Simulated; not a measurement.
# BO (doublet): from Hartree-Fock to the top rungs at distance B1–O2 = 4.023 Å, 6-31G, part 3 of 4

Gaussian basis; 6-31G, core rule «outside noble gas», up to 2 orbitals frozen. The steps go on from the part before.

**11. CASSCF and MRCISD+Q, 3 electrons in 3 orbitals**

in.yaml

```yaml
crystal:
  periodic: [false, false, false]
  atoms:
    - {symbol: B, position_ang: [0.000000, 0.000000, 0.000000]}
    - {symbol: O, position_ang: [0.000000, 0.000000, 4.023000]}
basis:
  gaussian: {orbitals: 6-31G}
magnetization: {spin_polarized: false, initial_magnetization: 1}
correlation: {method: fic_mrcisd_q, electrons: outside_noble_gas, active_space: {window: {electrons: 3, orbitals: 3}}}
```

The run is started by

```
$ dft run in.yaml --threads 1 --pin off --events-out ev --progress --plain --max-ram 2393MiB
```

What it wrote:

```text
Functional definition: HF
  name "HF"
  cite "Fock, Z. Phys. 61, 126 (1930) doi:10.1007/BF01340294"
  parent pbe
  exchange = exact_x
  correlation = 0
201 factors; integrals over basis functions are off by at most 3.7e-4 eV
mean field evaluation 1: about -2694.5766 eV, gradient 2.8e1 eV
mean field evaluation 2: about -2694.5766 eV, gradient 2.8e1 eV
mean field evaluation 4: about -2695.2841 eV, gradient 2.1e1 eV
mean field evaluation 8: about -2695.2841 eV, gradient 2.1e1 eV
mean field evaluation 16: about -2697.1197 eV, gradient 2.7e-6 eV
mean field evaluation 32: about -2698.7009 eV, gradient 9.6e-1 eV
mean field evaluation 64: about -2698.7073 eV, gradient 1.7e-5 eV
mean field evaluation 96: about -2696.6001 eV, gradient 2.5e1 eV
mean field evaluation 128: about -2698.6845 eV, gradient 2.5e-6 eV
mean field evaluation 160: about -2698.6937 eV, gradient 1.0e-1 eV
mean field evaluation 192: about -2698.7251 eV, gradient 2.5e-1 eV
mean field evaluation 224: about -2698.7256 eV, gradient 1.0e-1 eV
mean field evaluation 256: about -2698.7017 eV, gradient 1.2e-6 eV
mean field evaluation 288: about -2696.6358 eV, gradient 1.4e1 eV
mean field evaluation 320: about -2696.7782 eV, gradient 1.4e-1 eV
mean field evaluation 352: about -2698.6845 eV, gradient 4.1e-6 eV
mean field -2698.72589033 eV, -99.1763472076 hartree, gradient 1.6e-6 eV, S^2 0.750000; 24 other end points of the search recorded, 0 dependent functions left out
reference -2698.72589033 eV, -99.1763472076 hartree; 7, 6 occupied and 11, 12 virtual orbitals, 201 factors
state -2702.04064515 eV, -99.2981622004 hartree
contracted CI cycle   1: correlation 0.00000000 eV, 0.0000000000 hartree, residual 1.30e1 eV
contracted CI cycle   2: correlation -2.51556480 eV, -0.0924453014 hartree, residual 2.34e0 eV
contracted CI cycle   3: correlation -2.64277823 eV, -0.0971203085 hartree, residual 5.67e-1 eV
contracted CI cycle   4: correlation -2.64992295 eV, -0.0973828722 hartree, residual 1.36e-1 eV
contracted CI cycle   5: correlation -2.65022287 eV, -0.0973938941 hartree, residual 4.06e-2 eV
contracted CI cycle   6: correlation -2.65025223 eV, -0.0973949732 hartree, residual 1.06e-2 eV
contracted CI cycle   7: correlation -2.65025484 eV, -0.0973950689 hartree, residual 5.96e-3 eV
contracted CI cycle   8: correlation -2.65025784 eV, -0.0973951792 hartree, residual 7.82e-3 eV
contracted CI cycle   9: correlation -2.65026006 eV, -0.0973952607 hartree, residual 3.08e-3 eV
contracted CI cycle  10: correlation -2.65026026 eV, -0.0973952683 hartree, residual 1.40e-3 eV
state -2702.04064515 eV, -99.2981622004 hartree; corrected -2704.87837861 eV, -99.4024469815 hartree
state -2699.24739861 eV, -99.1955122834 hartree
contracted CI cycle   1: correlation 0.00000000 eV, 0.0000000000 hartree, residual 1.32e1 eV
contracted CI cycle   2: correlation -2.53284824 eV, -0.0930804559 hartree, residual 2.53e0 eV
contracted CI cycle   3: correlation -2.69579547 eV, -0.0990686563 hartree, residual 9.31e-1 eV
contracted CI cycle   4: correlation -2.72620994 eV, -0.1001863672 hartree, residual 7.63e-1 eV
contracted CI cycle   5: correlation -2.77003168 eV, -0.1017967868 hartree, residual 1.01e0 eV
contracted CI cycle   6: correlation -2.79460866 eV, -0.1026999742 hartree, residual 5.45e-1 eV
contracted CI cycle   7: correlation -2.79995708 eV, -0.1028965249 hartree, residual 1.35e-1 eV
contracted CI cycle   8: correlation -2.80022840 eV, -0.1029064956 hartree, residual 3.66e-2 eV
contracted CI cycle   9: correlation -2.80024722 eV, -0.1029071872 hartree, residual 1.54e-2 eV
contracted CI cycle  10: correlation -2.80025214 eV, -0.1029073681 hartree, residual 6.62e-3 eV
contracted CI cycle  11: correlation -2.80025553 eV, -0.1029074925 hartree, residual 7.58e-3 eV
contracted CI cycle  12: correlation -2.80025820 eV, -0.1029075909 hartree, residual 8.16e-3 eV
contracted CI cycle  13: correlation -2.80026556 eV, -0.1029078613 hartree, residual 1.64e-2 eV
contracted CI cycle  14: correlation -2.80027566 eV, -0.1029082324 hartree, residual 1.79e-2 eV
contracted CI cycle  15: correlation -2.80028651 eV, -0.1029086312 hartree, residual 1.20e-2 eV
contracted CI cycle  16: correlation -2.80030545 eV, -0.1029093273 hartree, residual 2.86e-2 eV
contracted CI cycle  17: correlation -2.80041682 eV, -0.1029134199 hartree, residual 6.65e-2 eV
contracted CI cycle  18: correlation -2.80074978 eV, -0.1029256560 hartree, residual 1.01e-1 eV
contracted CI cycle  19: correlation -2.80114882 eV, -0.1029403206 hartree, residual 8.11e-2 eV
contracted CI cycle  20: correlation -2.80134754 eV, -0.1029476232 hartree, residual 4.82e-2 eV
contracted CI cycle  21: correlation -2.80139373 eV, -0.1029493207 hartree, residual 2.78e-2 eV
contracted CI cycle  22: correlation -2.80141463 eV, -0.1029500886 hartree, residual 2.27e-2 eV
contracted CI cycle  23: correlation -2.80142874 eV, -0.1029506074 hartree, residual 1.74e-2 eV
contracted CI cycle  24: correlation -2.80143845 eV, -0.1029509643 hartree, residual 1.38e-2 eV
contracted CI cycle  25: correlation -2.80144353 eV, -0.1029511508 hartree, residual 7.80e-3 eV
contracted CI cycle  26: correlation -2.80144468 eV, -0.1029511930 hartree, residual 3.13e-3 eV
contracted CI cycle  27: correlation -2.80144486 eV, -0.1029511997 hartree, residual 1.11e-3 eV
contracted CI cycle  28: correlation -2.80144488 eV, -0.1029512005 hartree, residual 4.78e-4 eV
contracted CI cycle  29: correlation -2.80144489 eV, -0.1029512007 hartree, residual 2.83e-4 eV
contracted CI cycle  30: correlation -2.80144489 eV, -0.1029512008 hartree, residual 2.93e-4 eV
contracted CI cycle  31: correlation -2.80144489 eV, -0.1029512010 hartree, residual 2.75e-4 eV
contracted CI cycle  32: correlation -2.80144490 eV, -0.1029512011 hartree, residual 2.24e-4 eV
contracted CI cycle  33: correlation -2.80144490 eV, -0.1029512011 hartree, residual 1.51e-4 eV
contracted CI cycle  34: correlation -2.80144490 eV, -0.1029512012 hartree, residual 2.20e-4 eV
contracted CI cycle  35: correlation -2.80144490 eV, -0.1029512013 hartree, residual 3.54e-4 eV
contracted CI cycle  36: correlation -2.80144491 eV, -0.1029512017 hartree, residual 6.80e-4 eV
contracted CI cycle  37: correlation -2.80144494 eV, -0.1029512028 hartree, residual 1.03e-3 eV
contracted CI cycle  38: correlation -2.80144499 eV, -0.1029512045 hartree, residual 1.08e-3 eV
contracted CI cycle  39: correlation -2.80144503 eV, -0.1029512059 hartree, residual 9.15e-4 eV
contracted CI cycle  40: correlation -2.80144507 eV, -0.1029512074 hartree, residual 1.18e-3 eV
contracted CI cycle  41: correlation -2.80144512 eV, -0.1029512094 hartree, residual 1.03e-3 eV
contracted CI cycle  42: correlation -2.80144516 eV, -0.1029512107 hartree, residual 7.63e-4 eV
contracted CI cycle  43: correlation -2.80144517 eV, -0.1029512113 hartree, residual 4.15e-4 eV
contracted CI cycle  44: correlation -2.80144518 eV, -0.1029512114 hartree, residual 1.38e-4 eV
contracted CI cycle  45: correlation -2.80144518 eV, -0.1029512114 hartree, residual 5.80e-5 eV
contracted CI cycle  46: correlation -2.80144518 eV, -0.1029512114 hartree, residual 3.04e-5 eV
contracted CI cycle  47: correlation -2.80144518 eV, -0.1029512114 hartree, residual 1.12e-5 eV
state -2699.24739861 eV, -99.1955122834 hartree; corrected -2702.89343307 eV, -99.3295015784 hartree
state -2702.04064515 eV, -99.2981622004 hartree; corrected -2704.87837861 eV, -99.4024469815 hartree
state -2699.22791936 eV, -99.1947964343 hartree
contracted CI cycle   1: correlation 0.00000000 eV, 0.0000000000 hartree, residual 1.37e1 eV
contracted CI cycle   2: correlation -2.57281560 eV, -0.0945492294 hartree, residual 2.93e0 eV
contracted CI cycle   3: correlation -2.78116111 eV, -0.1022057858 hartree, residual 1.14e0 eV
contracted CI cycle   4: correlation -2.83332400 eV, -0.1041227366 hartree, residual 8.55e-1 eV
contracted CI cycle   5: correlation -2.86674661 eV, -0.1053509948 hartree, residual 7.20e-1 eV
contracted CI cycle   6: correlation -2.88958168 eV, -0.1061901680 hartree, residual 6.27e-1 eV
contracted CI cycle   7: correlation -2.90131506 eV, -0.1066213617 hartree, residual 1.87e-1 eV
contracted CI cycle   8: correlation -2.90193362 eV, -0.1066440936 hartree, residual 3.99e-2 eV
contracted CI cycle   9: correlation -2.90197885 eV, -0.1066457558 hartree, residual 2.76e-2 eV
contracted CI cycle  10: correlation -2.90200848 eV, -0.1066468447 hartree, residual 1.93e-2 eV
contracted CI cycle  11: correlation -2.90202189 eV, -0.1066473374 hartree, residual 1.82e-2 eV
contracted CI cycle  12: correlation -2.90204475 eV, -0.1066481775 hartree, residual 3.10e-2 eV
contracted CI cycle  13: correlation -2.90161253 eV, -0.1066322937 hartree, residual 1.98e-1 eV
contracted CI cycle  14: correlation -2.90185997 eV, -0.1066413868 hartree, residual 2.66e-2 eV
contracted CI cycle  15: correlation -2.90187288 eV, -0.1066418615 hartree, residual 1.05e-2 eV
contracted CI cycle  16: correlation -2.90187639 eV, -0.1066419905 hartree, residual 8.96e-3 eV
contracted CI cycle  17: correlation -2.90188032 eV, -0.1066421347 hartree, residual 9.54e-3 eV
contracted CI cycle  18: correlation -2.90188313 eV, -0.1066422382 hartree, residual 5.87e-3 eV
contracted CI cycle  19: correlation -2.90188400 eV, -0.1066422700 hartree, residual 3.51e-3 eV
contracted CI cycle  20: correlation -2.90188465 eV, -0.1066422940 hartree, residual 4.75e-3 eV
contracted CI cycle  21: correlation -2.90188703 eV, -0.1066423813 hartree, residual 1.02e-2 eV
contracted CI cycle  22: correlation -2.90185118 eV, -0.1066410641 hartree, residual 6.34e-2 eV
contracted CI cycle  23: correlation -2.90187532 eV, -0.1066419509 hartree, residual 8.90e-3 eV
contracted CI cycle  24: correlation -2.90187694 eV, -0.1066420105 hartree, residual 4.02e-3 eV
contracted CI cycle  25: correlation -2.90187745 eV, -0.1066420294 hartree, residual 2.54e-3 eV
contracted CI cycle  26: correlation -2.90187766 eV, -0.1066420369 hartree, residual 1.64e-3 eV
contracted CI cycle  27: correlation -2.90187773 eV, -0.1066420398 hartree, residual 1.23e-3 eV
contracted CI cycle  28: correlation -2.90187779 eV, -0.1066420418 hartree, residual 1.14e-3 eV
contracted CI cycle  29: correlation -2.90187783 eV, -0.1066420433 hartree, residual 6.56e-4 eV
contracted CI cycle  30: correlation -2.90187784 eV, -0.1066420436 hartree, residual 3.45e-4 eV
contracted CI cycle  31: correlation -2.90187784 eV, -0.1066420438 hartree, residual 3.31e-4 eV
contracted CI cycle  32: correlation -2.90187785 eV, -0.1066420440 hartree, residual 2.66e-4 eV
contracted CI cycle  33: correlation -2.90187785 eV, -0.1066420440 hartree, residual 1.33e-4 eV
state -2699.22791936 eV, -99.1947964343 hartree; corrected -2702.50645534 eV, -99.3152804091 hartree
state -2702.04064515 eV, -99.2981622004 hartree; corrected -2704.87837861 eV, -99.4024469815 hartree
state -2699.20994790 eV, -99.1941359952 hartree
contracted CI cycle   1: correlation 0.00000000 eV, 0.0000000000 hartree, residual 1.37e1 eV
contracted CI cycle   2: correlation -2.56920024 eV, -0.0944163672 hartree, residual 2.92e0 eV
contracted CI cycle   3: correlation -2.77638317 eV, -0.1020301994 hartree, residual 1.11e0 eV
contracted CI cycle   4: correlation -2.82977433 eV, -0.1039922885 hartree, residual 8.36e-1 eV
contracted CI cycle   5: correlation -2.86638424 eV, -0.1053376780 hartree, residual 6.99e-1 eV
contracted CI cycle   6: correlation -2.89158948 eV, -0.1062639533 hartree, residual 5.50e-1 eV
contracted CI cycle   7: correlation -2.89787599 eV, -0.1064949785 hartree, residual 2.01e-1 eV
contracted CI cycle   8: correlation -2.89846978 eV, -0.1065167998 hartree, residual 6.05e-2 eV
contracted CI cycle   9: correlation -2.89852832 eV, -0.1065189512 hartree, residual 1.56e-2 eV
contracted CI cycle  10: correlation -2.89853375 eV, -0.1065191508 hartree, residual 9.21e-3 eV
contracted CI cycle  11: correlation -2.89853986 eV, -0.1065193750 hartree, residual 1.55e-2 eV
contracted CI cycle  12: correlation -2.89857813 eV, -0.1065207817 hartree, residual 4.45e-2 eV
contracted CI cycle  13: correlation -2.89965108 eV, -0.1065602117 hartree, residual 5.58e-1 eV
contracted CI cycle  14: correlation -2.89841660 eV, -0.1065148455 hartree, residual 4.84e-2 eV
contracted CI cycle  15: correlation -2.89845333 eV, -0.1065161951 hartree, residual 2.04e-2 eV
contracted CI cycle  16: correlation -2.89846390 eV, -0.1065165838 hartree, residual 1.17e-2 eV
contracted CI cycle  17: correlation -2.89846950 eV, -0.1065167895 hartree, residual 1.26e-2 eV
contracted CI cycle  18: correlation -2.89847852 eV, -0.1065171211 hartree, residual 1.29e-2 eV
contracted CI cycle  19: correlation -2.89848194 eV, -0.1065172466 hartree, residual 6.01e-3 eV
contracted CI cycle  20: correlation -2.89848282 eV, -0.1065172789 hartree, residual 2.95e-3 eV
contracted CI cycle  21: correlation -2.89848327 eV, -0.1065172956 hartree, residual 3.56e-3 eV
contracted CI cycle  22: correlation -2.89848377 eV, -0.1065173138 hartree, residual 3.73e-3 eV
contracted CI cycle  23: correlation -2.89848434 eV, -0.1065173348 hartree, residual 3.25e-3 eV
contracted CI cycle  24: correlation -2.89848483 eV, -0.1065173527 hartree, residual 4.37e-3 eV
contracted CI cycle  25: correlation -2.89848681 eV, -0.1065174256 hartree, residual 1.12e-2 eV
contracted CI cycle  26: correlation -2.89847948 eV, -0.1065171562 hartree, residual 1.44e-2 eV
contracted CI cycle  27: correlation -2.89848184 eV, -0.1065172430 hartree, residual 3.46e-3 eV
contracted CI cycle  28: correlation -2.89848210 eV, -0.1065172524 hartree, residual 1.59e-3 eV
contracted CI cycle  29: correlation -2.89848216 eV, -0.1065172548 hartree, residual 1.11e-3 eV
contracted CI cycle  30: correlation -2.89848220 eV, -0.1065172563 hartree, residual 7.94e-4 eV
contracted CI cycle  31: correlation -2.89848222 eV, -0.1065172569 hartree, residual 5.77e-4 eV
contracted CI cycle  32: correlation -2.89848224 eV, -0.1065172576 hartree, residual 5.54e-4 eV
contracted CI cycle  33: correlation -2.89848225 eV, -0.1065172580 hartree, residual 4.63e-4 eV
contracted CI cycle  34: correlation -2.89848225 eV, -0.1065172582 hartree, residual 2.71e-4 eV
contracted CI cycle  35: correlation -2.89848226 eV, -0.1065172584 hartree, residual 4.85e-4 eV
contracted CI cycle  36: correlation -2.89848228 eV, -0.1065172592 hartree, residual 1.01e-3 eV
contracted CI cycle  37: correlation -2.89848243 eV, -0.1065172646 hartree, residual 2.88e-3 eV
contracted CI cycle  38: correlation -2.89848211 eV, -0.1065172530 hartree, residual 2.01e-3 eV
contracted CI cycle  39: correlation -2.89848218 eV, -0.1065172555 hartree, residual 7.10e-4 eV
contracted CI cycle  40: correlation -2.89848220 eV, -0.1065172562 hartree, residual 6.23e-4 eV
contracted CI cycle  41: correlation -2.89848221 eV, -0.1065172567 hartree, residual 3.89e-4 eV
contracted CI cycle  42: correlation -2.89848222 eV, -0.1065172568 hartree, residual 1.82e-4 eV
state -2699.20994790 eV, -99.1941359952 hartree; corrected -2702.48797644 eV, -99.3146013221 hartree
state -2702.04064515 eV, -99.2981622004 hartree; corrected -2704.87837861 eV, -99.4024469815 hartree
state -2702.03701302 eV, -99.2980287221 hartree
contracted CI cycle   1: correlation 0.00000000 eV, 0.0000000000 hartree, residual 1.30e1 eV
contracted CI cycle   2: correlation -2.51490475 eV, -0.0924210450 hartree, residual 2.34e0 eV
contracted CI cycle   3: correlation -2.64182945 eV, -0.0970854417 hartree, residual 5.59e-1 eV
contracted CI cycle   4: correlation -2.64892811 eV, -0.0973463126 hartree, residual 1.16e-1 eV
contracted CI cycle   5: correlation -2.64917607 eV, -0.0973554249 hartree, residual 2.61e-2 eV
contracted CI cycle   6: correlation -2.64918891 eV, -0.0973558967 hartree, residual 8.13e-3 eV
contracted CI cycle   7: correlation -2.64919139 eV, -0.0973559880 hartree, residual 7.24e-3 eV
contracted CI cycle   8: correlation -2.64919422 eV, -0.0973560920 hartree, residual 7.62e-3 eV
contracted CI cycle   9: correlation -2.64919582 eV, -0.0973561509 hartree, residual 3.71e-3 eV
contracted CI cycle  10: correlation -2.64919614 eV, -0.0973561624 hartree, residual 2.03e-3 eV
contracted CI cycle  11: correlation -2.64919632 eV, -0.0973561690 hartree, residual 1.56e-3 eV
contracted CI cycle  12: correlation -2.64919637 eV, -0.0973561708 hartree, residual 7.34e-4 eV
state -2702.03701302 eV, -99.2980287221 hartree; corrected -2704.87361846 eV, -99.4022720493 hartree
state -2702.04064515 eV, -99.2981622004 hartree; corrected -2704.87837861 eV, -99.4024469815 hartree
1 active orbitals were swapped for others, from the solution at -2699.24704020 eV, -99.1954991119 hartree to that at -2702.04064515 eV, -99.2981622004 hartree; typed "places" are swapped only where nearly empty or full, and so, without "given_window_search", are "orbital_numbers", "shells" and a window whose orbitals a file names under [Active]
Total energy: -2704.87837861 eV, -99.4024469815 hartree
```

It took 3 s on 1 thread of Arm Neoverse V1, shared host.

From the report: 5 determinants; active occupations 1.06, 1.00, 0.94.

(Continued in part 4 of 4.)
